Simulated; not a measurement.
# B2H2 (singlet): correlated methods under varied settings at distance B1–H3 = 1.905 Å

Aim: run B2H2 (singlet) at one geometry under a spread of methods and options, and see what each costs and gives.

Computed with an electronic-structure code, Gaussian basis. Level: the settings change from run to run.

18 further runs of the same task are left out: 17 that didn't finish, 1 set aside as unsound or not needed.

## Step 1: What is computed

The geometry derives from a PBE0/def2-TZVP stationary point (not a proven minimum). One bond is set to the value named and the two fragments are kept rigid.

4 atoms, charge 0, spin multiplicity 1.

Atoms are counted from 1 here; the program's logs count them from 0.

Bond lengths: B1–B2 1.762 Å, B1–H4 1.199 Å. Angles: B2–B1–H4 121.3°.

## Step 2: CCSDT(Q)/B on RHF/6-31G

The input, in.yaml:

```yaml
crystal:
  periodic: [false, false, false]
  atoms:
    - {symbol: B, position_ang: [0.000000, -0.025716, 0.737241]}
    - {symbol: B, position_ang: [0.000000, -0.025716, -1.025223]}
    - {symbol: H, position_ang: [0.000000, 1.601348, 1.728043]}
    - {symbol: H, position_ang: [0.000000, -1.049701, 1.360797]}
basis:
  gaussian: {orbitals: 6-31G}
magnetization: {spin_polarized: false}
correlation: {method: ccsdt_q_b, electrons: outside_noble_gas, diis_vectors: 2}
```

Command:

```
$ dft run in.yaml --threads 1 --pin off --events-out ev --progress --plain --max-ram 2393MiB
```

Output (excerpt; [...] marks lines left out):

```text
Functional definition: HF
  name "HF"
  cite "Fock, Z. Phys. 61, 126 (1930) doi:10.1007/BF01340294"
  parent pbe
[...]
509 factors; integrals over basis functions are off by at most 1.8e-7 eV
[...]
mean field -1367.13233562 eV, -50.2411866586 hartree, gradient 6.3e-6 eV, S^2 0.000000; 4 other end points of the search recorded, 0 dependent functions left out; unrestricted orbitals would lower it
determinant -1367.13233562 eV, -50.2411866586 hartree, with singles and doubles -1370.79724346 eV, -50.3758695374 hartree
determinant -1364.21010113 eV, -50.1337965217 hartree, with singles and doubles -1368.77532515 eV, -50.3015654101 hartree
2 core orbitals not correlated: weight in the atoms' cores, before any rotation towards them, 1.000 or more for the frozen orbitals, at most 0.000 for the correlated occupied ones
reference -1367.13233562 eV, -50.2411866586 hartree; 4, 4 occupied and 16, 16 virtual orbitals, 509 factors
second order -2.46057462 eV of doubles, -0.00000000 eV of singles
cycle   1  -3.12858365 eV  change   -6.7e-1 eV  update   9.7e-2
[...]
cycle  44  -3.78921793 eV  change    4.0e-7 eV  update   9.0e-7
perturbative correction -0.00371076 eV, -0.0001363678 hartree
Total energy: -1370.92526431 eV, -50.3805742169 hartree
```

Run time: 1.9 s. Hardware: 1 thread of Arm Neoverse N1, shared host.

From the report: correlation -3.7929 eV; T1 0.019; largest double amplitude 0.12.

## Step 3: NEVPT2(2,10)/6-31G*

in.yaml, as its differences from that of step 2:

```diff
@@ -8,4 +8,4 @@
 basis:
-  gaussian: {orbitals: 6-31G}
-magnetization: {spin_polarized: false}
-correlation: {method: ccsdt_q_b, electrons: outside_noble_gas, diis_vectors: 2}
+  gaussian: {orbitals: "6-31G*"}
+hamiltonian: {pseudopotentials: {relativity: scalar}}
+correlation: {method: sc_nevpt2, electrons: valence, active_space: {window: {electrons: 2, orbitals: 10}, states: [{multiplicity: 1, weights: [0.5, 1]}, {multiplicity: 3, weights: [1]}], root: 1}}
```

The command is unchanged.

Output (excerpt; [...] marks lines left out):

```text
Functional definition: HF
  name "HF"
  cite "Fock, Z. Phys. 61, 126 (1930) doi:10.1007/BF01340294"
  parent pbe
[...]
615 factors; integrals over basis functions are off by at most 2.5e-7 eV
[...]
mean field -1367.90170323 eV, -50.2694603964 hartree, gradient 5.3e-6 eV, S^2 0.000000; 4 other end points of the search recorded, 0 dependent functions left out; unrestricted orbitals would lower it
reference -1367.90170323 eV, -50.2694603964 hartree; 6, 6 occupied and 28, 28 virtual orbitals, 615 factors
state -1368.75905742 eV, -50.3009675819 hartree
state -1367.48166182 eV, -50.2540241595 hartree
state -1368.75905742 eV, -50.3009675819 hartree; corrected -1371.46320188 eV, -50.4003430578 hartree
state -1367.48166182 eV, -50.2540241595 hartree; corrected -1370.43521909 eV, -50.3625653872 hartree
state -1368.78925352 eV, -50.3020772681 hartree
state -1368.78925352 eV, -50.3020772681 hartree; corrected -1371.60063159 eV, -50.4053935067 hartree
Total energy: -1370.43521909 eV, -50.3625653872 hartree
Relativity: scalar
```

Wall time 8 s (1 thread of Arm Neoverse N1, shared host).

From the report: 50 determinants; active occupations (of the averaged states) 1.16, 0.80, 0.02, 0.01, 0.01, 0.00, 0.00, 0.00, 0.00, 0.00.

## Step 4: CCSDT(Q) on RHF/6-31G

The input, in.yaml:

```yaml
crystal:
  periodic: [false, false, false]
  atoms:
    - {symbol: B, position_ang: [0.000000, -0.025716, 0.737241]}
    - {symbol: B, position_ang: [0.000000, -0.025716, -1.025223]}
    - {symbol: H, position_ang: [0.000000, 1.601348, 1.728043]}
    - {symbol: H, position_ang: [0.000000, -1.049701, 1.360797]}
basis:
  gaussian: {orbitals: 6-31G}
magnetization: {spin_polarized: false}
correlation: {method: ccsdt_q, electrons: outside_noble_gas}
scf: {lower_state_search: light}
```

The command is unchanged.

Output (excerpt; [...] marks lines left out):

```text
Functional definition: HF
  name "HF"
  cite "Fock, Z. Phys. 61, 126 (1930) doi:10.1007/BF01340294"
  parent pbe
[...]
509 factors; integrals over basis functions are off by at most 1.8e-7 eV
[...]
mean field -1367.13233562 eV, -50.2411866586 hartree, gradient 6.3e-6 eV, S^2 0.000000; 4 other end points of the search recorded, 0 dependent functions left out; unrestricted orbitals would lower it
determinant -1367.13233562 eV, -50.2411866586 hartree, with singles and doubles -1370.79724346 eV, -50.3758695374 hartree
determinant -1364.21010113 eV, -50.1337965217 hartree, with singles and doubles -1368.77532515 eV, -50.3015654101 hartree
2 core orbitals not correlated: weight in the atoms' cores, before any rotation towards them, 1.000 or more for the frozen orbitals, at most 0.000 for the correlated occupied ones
reference -1367.13233562 eV, -50.2411866586 hartree; 4, 4 occupied and 16, 16 virtual orbitals, 509 factors
second order -2.46057462 eV of doubles, -0.00000000 eV of singles
cycle   1  -3.12858365 eV  change   -6.7e-1 eV  update   9.7e-2
[...]
cycle  26  -3.78921858 eV  change   -5.0e-7 eV  update   3.8e-7
perturbative correction -0.00389426 eV, -0.0001431115 hartree
Total energy: -1370.92544846 eV, -50.3805809843 hartree
```

Run time: 1.5 s. Hardware: 1 thread of Arm Neoverse N1, shared host.

From the report: correlation -3.7931 eV; T1 0.019; largest double amplitude 0.12.

## Step 5: BCCD(T) on RHF/6-31G

in.yaml, as its differences from that of step 4:

```diff
@@ -10,3 +10,3 @@
 magnetization: {spin_polarized: false}
-correlation: {method: ccsdt_q, electrons: outside_noble_gas}
-scf: {lower_state_search: light}
+hamiltonian: {pseudopotentials: {relativity: scalar}}
+correlation: {method: bccd_t, electrons: outside_noble_gas}
```

Launched as before.

Output (excerpt; [...] marks lines left out):

```text
Functional definition: HF
  name "HF"
  cite "Fock, Z. Phys. 61, 126 (1930) doi:10.1007/BF01340294"
  parent pbe
[...]
316 factors; integrals over basis functions are off by at most 2.6e-4 eV
[...]
mean field -1367.48735323 eV, -50.2542333151 hartree, gradient 6.2e-6 eV, S^2 0.000000; 4 other end points of the search recorded, 0 dependent functions left out; unrestricted orbitals would lower it
determinant -1367.48735323 eV, -50.2542333151 hartree, with singles and doubles -1371.15254532 eV, -50.3889266400 hartree
determinant -1364.56053449 eV, -50.1466747100 hartree, with singles and doubles -1369.12661654 eV, -50.3144751306 hartree
2 core orbitals not correlated: weight in the atoms' cores, before any rotation towards them, 1.000 or more for the frozen orbitals, at most 0.000 for the correlated occupied ones
reference -1367.48735323 eV, -50.2542333151 hartree; 4, 4 occupied and 16, 16 virtual orbitals, 316 factors
second order -2.46098518 eV of doubles, -0.00000000 eV of singles
cycle   1  -3.66359149 eV  change    1.6e-3 eV  update   8.6e-3
[...]
cycle  11  -3.66150240 eV  change    6.3e-6 eV  update   6.3e-6
perturbative correction -0.09767843 eV, -0.0035896162 hartree
Total energy: -1371.24653406 eV, -50.3923806626 hartree
Relativity: scalar
```

It took 0.69 s on 1 thread of Arm Neoverse N1, shared host.

From the report: correlation -3.7592 eV; largest double amplitude 0.11.

## Step 6: MP2 on UHF/6-31G

in.yaml, as its differences from that of step 5:

```diff
@@ -9,4 +9,5 @@
   gaussian: {orbitals: 6-31G}
-magnetization: {spin_polarized: false}
-hamiltonian: {pseudopotentials: {relativity: scalar}}
-correlation: {method: bccd_t, electrons: outside_noble_gas}
+magnetization: {spin_polarized: true, initial_magnetization: 0}
+hamiltonian: {pseudopotentials: {relativity: none}}
+correlation: {method: mp2, electrons: outside_noble_gas}
+accuracy: high
```

The command is unchanged.

Output (excerpt; [...] marks lines left out):

```text
Functional definition: HF
  name "HF"
  cite "Fock, Z. Phys. 61, 126 (1930) doi:10.1007/BF01340294"
  parent pbe
[...]
537 factors; integrals over basis functions are off by at most 2.7e-9 eV
[...]
mean field -1367.73660452 eV, -50.2633931308 hartree, gradient 6.0e-8 eV, S^2 0.989962; 20 other end points of the search recorded, 0 dependent functions left out
2 core orbitals not correlated: weight in the atoms' cores, before any rotation towards them, 1.000 or more for the frozen orbitals, at most 0.000 for the correlated occupied ones
reference -1367.73660452 eV, -50.2633931308 hartree; 4, 4 occupied and 16, 16 virtual orbitals, 537 factors
second order -2.02436067 eV of doubles, -0.00000000 eV of singles
Total energy: -1369.76096519 eV, -50.3377870134 hartree
```

It took 1.5 s on 1 thread of Arm Neoverse N1, shared host.

From the report: ⟨S²⟩ of the determinant 0.990 (pure singlet: 0.00). The determinant is far from a pure spin state, so its energy mixes those of several spin states (harmless only where they are near-degenerate, as at dissociation).

## Step 7: CCSDTQ on RHF/STO-3G

The input, in.yaml:

```yaml
crystal:
  periodic: [false, false, false]
  atoms:
    - {symbol: B, position_ang: [0.000000, -0.025716, 0.737241]}
    - {symbol: B, position_ang: [0.000000, -0.025716, -1.025223]}
    - {symbol: H, position_ang: [0.000000, 1.601348, 1.728043]}
    - {symbol: H, position_ang: [0.000000, -1.049701, 1.360797]}
basis:
  gaussian: {orbitals: STO-3G}
magnetization: {spin_polarized: false}
correlation: {method: ccsdtq, electrons: outside_noble_gas}
```

Same command.

Output (excerpt; [...] marks lines left out):

```text
Functional definition: HF
  name "HF"
  cite "Fock, Z. Phys. 61, 126 (1930) doi:10.1007/BF01340294"
  parent pbe
[...]
186 factors; integrals over basis functions are off by at most 1.9e-8 eV
[...]
mean field -1347.54779439 eV, -49.5214680430 hartree, gradient 3.3e-6 eV, S^2 0.000000; 3 other end points of the search recorded, 0 dependent functions left out; unrestricted orbitals would lower it
determinant -1347.54779439 eV, -49.5214680430 hartree, with singles and doubles -1351.30100610 eV, -49.6593960294 hartree
determinant -1343.54698261 eV, -49.3744409220 hartree, with singles and doubles -1348.54577389 eV, -49.5581431135 hartree
2 core orbitals not correlated: weight in the atoms' cores, before any rotation towards them, 1.000 or more for the frozen orbitals, at most 0.000 for the correlated occupied ones
reference -1347.54779439 eV, -49.5214680430 hartree; 4, 4 occupied and 6, 6 virtual orbitals, 186 factors
second order -2.18457385 eV of doubles, -0.00000000 eV of singles
cycle   1  -3.00737648 eV  change   -8.2e-1 eV  update   1.1e-1
[...]
cycle  27  -3.81621298 eV  change    2.6e-8 eV  update   5.8e-7
Total energy: -1351.36400736 eV, -49.6617112832 hartree
```

Run time: 2.6 s. Hardware: 1 thread of Arm Neoverse N1, shared host.

From the report: correlation -3.8162 eV; T1 0.014; largest double amplitude 0.13.

## Step 8: CCSDT on RHF/6-31G

in.yaml, as its differences from that of step 7:

```diff
@@ -8,4 +8,6 @@
 basis:
-  gaussian: {orbitals: STO-3G}
+  gaussian: {orbitals: 6-31G}
 magnetization: {spin_polarized: false}
-correlation: {method: ccsdtq, electrons: outside_noble_gas}
+hamiltonian: {pseudopotentials: {relativity: none}}
+correlation: {method: ccsdt, electrons: all}
+accuracy: high
```

Launched as before.

Output (excerpt; [...] marks lines left out):

```text
Functional definition: HF
  name "HF"
  cite "Fock, Z. Phys. 61, 126 (1930) doi:10.1007/BF01340294"
  parent pbe
[...]
537 factors; integrals over basis functions are off by at most 2.7e-9 eV
[...]
mean field -1367.13233562 eV, -50.2411866586 hartree, gradient 5.6e-8 eV, S^2 0.000000; 4 other end points of the search recorded, 0 dependent functions left out; unrestricted orbitals would lower it
determinant -1367.13233562 eV, -50.2411866586 hartree, with singles and doubles -1370.85553814 eV, -50.3780118274 hartree
determinant -1364.21010113 eV, -50.1337965219 hartree, with singles and doubles -1368.83485869 eV, -50.3037532274 hartree
reference -1367.13233562 eV, -50.2411866586 hartree; 6, 6 occupied and 16, 16 virtual orbitals, 537 factors
second order -2.52675681 eV of doubles, -0.00000000 eV of singles
cycle   1  -3.19144108 eV  change   -6.6e-1 eV  update   9.6e-2
[...]
cycle  40  -3.85033607 eV  change   1.8e-10 eV  update   1.3e-9
Total energy: -1370.98267169 eV, -50.3826838993 hartree
```

Wall time 3.7 s (1 thread of Arm Neoverse N1, shared host).

From the report: correlation -3.8503 eV; T1 0.015; largest double amplitude 0.12.

## Step 9: CASCI(2,8)/6-31G

in.yaml, as its differences from that of step 8:

```diff
@@ -9,5 +9,2 @@
   gaussian: {orbitals: 6-31G}
-magnetization: {spin_polarized: false}
-hamiltonian: {pseudopotentials: {relativity: none}}
-correlation: {method: ccsdt, electrons: all}
-accuracy: high
+correlation: {active_space: {window: {electrons: 2, orbitals: 8}, fixed_orbitals: true}}
```

Launched as before.

Output:

```text
Functional definition: HF
  name "HF"
  cite "Fock, Z. Phys. 61, 126 (1930) doi:10.1007/BF01340294"
  parent pbe
  exchange = exact_x
  correlation = 0
316 factors; integrals over basis functions are off by at most 2.6e-4 eV
mean field evaluation 1: about -1366.0032 eV, gradient 1.2e1 eV
mean field evaluation 2: about -1365.9996 eV, gradient 1.2e1 eV
mean field evaluation 4: about -1367.1107 eV, gradient 1.3e0 eV
mean field evaluation 8: about -1367.1324 eV, gradient 3.4e-3 eV
mean field evaluation 16: about -1364.2101 eV, gradient 4.6e-4 eV
mean field evaluation 32: about -1364.2101 eV, gradient 8.0e-4 eV
mean field -1367.13236134 eV, -50.2411876037 hartree, gradient 6.2e-6 eV, S^2 0.000000; 4 other end points of the search recorded, 0 dependent functions left out
reference -1367.13236134 eV, -50.2411876037 hartree; 6, 6 occupied and 16, 16 virtual orbitals, 316 factors
state -1367.48835097 eV, -50.2542699811 hartree
Total energy: -1367.48835097 eV, -50.2542699811 hartree
```

It took 0.3 s on 1 thread of Arm Neoverse N1, shared host.

From the report: 40 determinants; active occupations 1.92, 0.05, 0.03, 0.00, 0.00, 0.00, 0.00, 0.00.

## Step 10: BCCD/def2-SVP

in.yaml, as its differences from that of step 9:

```diff
@@ -8,3 +8,6 @@
 basis:
-  gaussian: {orbitals: 6-31G}
-correlation: {active_space: {window: {electrons: 2, orbitals: 8}, fixed_orbitals: true}}
+  gaussian: {orbitals: def2-SVP}
+magnetization: {spin_polarized: true, initial_magnetization: 0}
+hamiltonian: {xc: {name: B3LYP}}
+correlation: {method: bccd, electrons: all}
+output: {forces: true}
```

Launched as before.

Output (excerpt; [...] marks lines left out):

```text
Functional definition: B3LYP
  name "B3LYP"
  cite "Stephens, Devlin, Chabalowski & Frisch, J. Phys. Chem. 98, 11623 (1994) doi:10.1021/j100096a001"
  cite "Becke, Phys. Rev. A 38, 3098 (1988) doi:10.1103/PhysRevA.38.3098"
  cite "Lee, Yang & Parr, Phys. Rev. B 37, 785 (1988) doi:10.1103/PhysRevB.37.785"
  cite "Vosko, Wilk & Nusair, Can. J. Phys. 58, 1200 (1980) doi:10.1139/p80-159"
[...]
395 factors; integrals over basis functions are off by at most 1.6e-3 eV
[...]
mean field -1376.81416102 eV, -50.5969871792 hartree, gradient 3.4e-6 eV, S^2 0.802436; 12 other end points of the search recorded, 0 dependent functions left out
reference -1366.78974443 eV, -50.2285966643 hartree; 6, 6 occupied and 32, 32 virtual orbitals, 395 factors
second order -3.75417456 eV of doubles, -0.25254749 eV of singles
cycle   1  -4.51930909 eV  change   -5.2e-1 eV  update   8.3e-2
[...]
cycle  26  -4.90248249 eV  change   -8.8e-8 eV  update   1.5e-7
[...]
Total energy: -1371.69222692 eV, -50.4087595729 hartree
Atom 0 at     0.000000    -0.025716     0.737241 Å, force    -0.000000     2.706278     0.630587 eV/Å
Atom 1 at     0.000000    -0.025716    -1.025223 Å, force     0.000000     0.239497     0.976576 eV/Å
Atom 2 at     0.000000     1.601348     1.728043 Å, force     0.000000    -2.984890    -1.886371 eV/Å
Atom 3 at     0.000000    -1.049701     1.360797 Å, force    -0.000000     0.039115     0.279207 eV/Å
Dipole moment:     0.000000    -0.136687     0.096137 e Å
```

Run time: 15 s. Hardware: 1 thread of Arm Neoverse N1, shared host.

From the report: ⟨S²⟩ of the determinant 0.802 (pure singlet: 0.00); correlation -4.9025 eV; largest double amplitude 0.08. The determinant is far from a pure spin state, so its energy mixes those of several spin states (harmless only where they are near-degenerate, as at dissociation).

## Step 11: The runs in one table

Where basis and cores are those of an earlier FCI/6-31G run (-1370.9283 eV), and the state is the same kind, the miss against it is given.

```tsv
level	correlated	functions	energy (eV)	from FCI (meV)	time
CCSDT(Q)/B on RHF/6-31G	outside noble gas	22	-1370.9253	3.0	1.9 s
NEVPT2(2,10)/6-31G* (excited root 1 of an average, relativity set)	valence	34	-1370.4352		8 s
CCSDT(Q) on RHF/6-31G	outside noble gas	22	-1370.9254	2.8	1.5 s
BCCD(T) on RHF/6-31G (relativity set)	outside noble gas	22	-1371.2465		0.69 s
MP2 on UHF/6-31G	outside noble gas	22	-1369.7610		1.5 s
CCSDTQ on RHF/STO-3G	outside noble gas	12	-1351.3640		2.6 s
CCSDT on RHF/6-31G	all	22	-1370.9827		3.7 s
CASCI(2,8)/6-31G		22	-1367.4884	3439.9	0.3 s
BCCD/def2-SVP (on B3LYP orbitals)	all	38	-1371.6922		15 s
```

## Step 12: Summary of results

| quantity | value |
| --- | --- |
| runs | 9 |
| quickest | CASCI(2,8)/6-31G, 0.3 s |
| slowest | BCCD/def2-SVP (on B3LYP orbitals), 15 s |

Total energies in different bases, with other cores or another treatment of relativity can't be set against each other. BCCD/def2-SVP (on B3LYP orbitals) took 50 times as long as CASCI(2,8)/6-31G; the jobs differ in more than the method. Among the correlated runs with a miss given, it spans +3 to +3 meV. Hartree-Fock, CASSCF and CASCI lack dynamic correlation by design.
